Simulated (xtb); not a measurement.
xtb input (GFN2-xTB):

```bash
xtb mol.xyz --gfn 2 --ohess tight --chrg 0 --uhf 2
```
mol.xyz:
```
4

C     -0.02776118    -0.00791678    -0.03221176
O      1.18412303    -0.22297087     0.03326799
H     -0.77607386    -0.79659635    -0.03315403
H     -0.38614038     1.05470944     0.03929662
```

Output:

```
-----------------------------------------------------------
     |                   =====================                   |
     |                           x T B                           |
     |                   =====================                   |
     |                         S. Grimme                         |
     |          Mulliken Center for Theoretical Chemistry        |
     |                    University of Bonn                     |
      -----------------------------------------------------------

   xtb is free software: you can redistribute it and/or modify it under
   the terms of the GNU Lesser General Public License as published by
   the Free Software Foundation, either version 3 of the License, or
   (at your option) any later version.

   xtb is distributed in the hope that it will be useful,
   but WITHOUT ANY WARRANTY; without even the implied warranty of
   MERCHANTABILITY or FITNESS FOR A PARTICULAR PURPOSE.  See the
   GNU Lesser General Public License for more details.

   Cite this work as:
   * C. Bannwarth, E. Caldeweyher, S. Ehlert, A. Hansen, P. Pracht,
     J. Seibert, S. Spicher, S. Grimme, WIREs Comput. Mol. Sci., 2020, 11,
     e01493. DOI: 10.1002/wcms.1493

   for GFN2-xTB:
   * C. Bannwarth, S. Ehlert and S. Grimme., J. Chem. Theory Comput., 2019,
     15, 1652-1671. DOI: 10.1021/acs.jctc.8b01176
   for GFN1-xTB:
   * S. Grimme, C. Bannwarth, P. Shushkov, J. Chem. Theory Comput., 2017,
     13, 1989-2009. DOI: 10.1021/acs.jctc.7b00118
   for GFN0-xTB:
   * P. Pracht, E. Caldeweyher, S. Ehlert, S. Grimme, ChemRxiv, 2019, preprint.
     DOI: 10.26434/chemrxiv.8326202.v1
   for GFN-FF:
   * S. Spicher and S. Grimme, Angew. Chem. Int. Ed., 2020, 59, 15665-15673.
     DOI: 10.1002/anie.202004239

   for ALPB and GBSA implicit solvation:
   * S. Ehlert, M. Stahn, S. Spicher, S. Grimme, J. Chem. Theory Comput.,
     2021, 17, 4250-4261. DOI: 10.1021/acs.jctc.1c00471

   for ddCOSMO and CPCM-X implicit solvation:
   * M. Stahn, S. Ehlert, S. Grimme, J. Phys. Chem. A,
     2023, XX, XXXX-XXXX. DOI: 10.1021/acs.jpca.3c04382

   for DFT-D4:
   * E. Caldeweyher, C. Bannwarth and S. Grimme, J. Chem. Phys., 2017,
     147, 034112. DOI: 10.1063/1.4993215
   * E. Caldeweyher, S. Ehlert, A. Hansen, H. Neugebauer, S. Spicher,
     C. Bannwarth and S. Grimme, J. Chem. Phys., 2019, 150, 154122.
     DOI: 10.1063/1.5090222
   * E. Caldeweyher, J.-M. Mewes, S. Ehlert and S. Grimme, Phys. Chem. Chem. Phys.
     2020, 22, 8499-8512. DOI: 10.1039/D0CP00502A

   for sTDA-xTB:
   * S. Grimme and C. Bannwarth, J. Chem. Phys., 2016, 145, 054103.
     DOI: 10.1063/1.4959605

   in the mass-spec context:
   * V. Asgeirsson, C. Bauer and S. Grimme, Chem. Sci., 2017, 8, 4879.
[...]
     2   8 O    1.926 --     1 C    1.708     4 H    0.109     3 H    0.109
     3   1 H    0.956 --     1 C    0.813     2 O    0.109
     4   1 H    0.956 --     1 C    0.813     2 O    0.109
 ---------------------------------------------------------------------------
Molecule has the following symmetry elements: (sigma)
It seems to be the Cs point group

Topologies differ in total number of bonds
Writing topology from bond orders to xtbtopo.mol

molecular dipole:
                 x           y           z       tot (Debye)
 q only:       -0.869       0.178      -0.017
   full:       -1.048       0.208       0.156       2.745
molecular quadrupole (traceless):
                xx          xy          yy          xz          yz          zz
 q only:       -1.303       0.507       1.129      -0.201       0.078       0.174
  q+dip:       -1.999       0.885       2.154      -0.609       0.214      -0.155
   full:       -2.139       0.932       2.249      -0.547       0.203      -0.110

           -------------------------------------------------
          |                Geometry Summary                 |
           -------------------------------------------------

      molecular mass/u    :       30.0260223
   center of mass at/Å    :        0.5899753      -0.1123731      -0.0355428
  moments of inertia/u·Å² :        0.1861727E+01   0.1430268E+02   0.1561552E+02
rotational constants/cm⁻¹ :        0.9054837E+01   0.1178634E+01   0.1079543E+01

           -------------------------------------------------
          |               Frequency Printout                |
           -------------------------------------------------
 projected vibrational frequencies (cm⁻¹)
eigval :       -0.00    -0.00    -0.00     0.00     0.00     0.00
eigval :      744.16   812.98  1197.69  1507.23  2696.79  2750.16
 reduced masses (amu)
   1: 10.25   2:  9.84   3: 11.73   4: 12.15   5: 15.32   6:  4.41   7:  4.13   8:  3.67
   9:  1.76  10: 13.48  11:  1.95  12:  1.37
 IR intensities (km·mol⁻¹)
   1:  4.86   2: 23.56   3:  5.13   4:  1.80   5:  8.23   6: 14.28   7: 67.53   8: 11.87
   9: 57.23  10:  9.76  11: 11.19  12:  2.48
 Raman intensities (Ä⁴*amu⁻¹)
   1:  0.00   2:  0.00   3:  0.00   4:  0.00   5:  0.00   6:  0.00   7:  0.00   8:  0.00
   9:  0.00  10:  0.00  11:  0.00  12:  0.00
 output can be read by thermo (or use thermo option).
 writing <g98.out> molden fake output.
 recommended (thermochemical) frequency scaling factor: 1.0
           -------------------------------------------------
          |             Thermodynamic Functions             |
           -------------------------------------------------

cs  symmetry found (for desy threshold:  0.10E+00) used in thermo

          ...................................................
          :                      SETUP                      :
          :.................................................:
          :  # frequencies                           6      :
          :  # imaginary freq.                       0      :
          :  linear?                             false      :
          :  only rotor calc.                    false      :
          :  symmetry                               cs      :
          :  rotational number                       1      :
          :  scaling factor                  1.0000000      :
          :  rotor cutoff                   50.0000000 cm⁻¹ :
          :  imag. cutoff                  -20.0000000 cm⁻¹ :
          :.................................................:

    mode    ω/cm⁻¹     T·S(HO)/kcal·mol⁻¹    T·S(FR)/kcal·mol⁻¹   T·S(vib)
   ------------------------------------------------------------------------
   ------------------------------------------------------------------------

   temp. (K)  partition function   enthalpy   heat capacity  entropy
                                   cal/mol     cal/K/mol   cal/K/mol   J/K/mol
 298.15  VIB   1.05                  120.860      1.658      0.508
         ROT  0.156E+04              888.752      2.981     17.589
         INT  0.164E+04             1009.612      4.638     18.097
         TR   0.159E+27             1481.254      4.968     36.115
         TOT                        2490.8659     9.6066    54.2128   226.8262

       T/K    H(0)-H(T)+PV         H(T)/Eh          T*S/Eh         G(T)/Eh
   ------------------------------------------------------------------------
    298.15    0.396945E-02    0.260882E-01    0.257582E-01    0.329944E-03
Note: The following floating-point exceptions are signalling: IEEE_DENORMAL
normal termination of xtb
   ------------------------------------------------------------------------

         :::::::::::::::::::::::::::::::::::::::::::::::::::::
         ::                  THERMODYNAMIC                  ::
         :::::::::::::::::::::::::::::::::::::::::::::::::::::
         :: total free energy          -7.042760367159 Eh   ::
         ::.................................................::
         :: total energy               -7.043090310904 Eh   ::
         :: zero point energy           0.022118732590 Eh   ::
         :: G(RRHO) w/o ZPVE           -0.021788788846 Eh   ::
         :: G(RRHO) contrib.            0.000329943745 Eh   ::
         :::::::::::::::::::::::::::::::::::::::::::::::::::::

optimized geometry written to: xtbopt.xyz

           -------------------------------------------------
          | TOTAL ENERGY               -7.043090310904 Eh   |
          | TOTAL ENTHALPY             -7.017002130851 Eh   |
          | TOTAL FREE ENERGY          -7.042760367159 Eh   |
          | GRADIENT NORM               0.000164135448 Eh/α |
          | HOMO-LUMO GAP              11.962964402423 eV   |
           -------------------------------------------------

------------------------------------------------------------------------
------------------------------------------------------------------------
 total:
 SCF:
 ANC optimizer:
 analytical hessian:
```
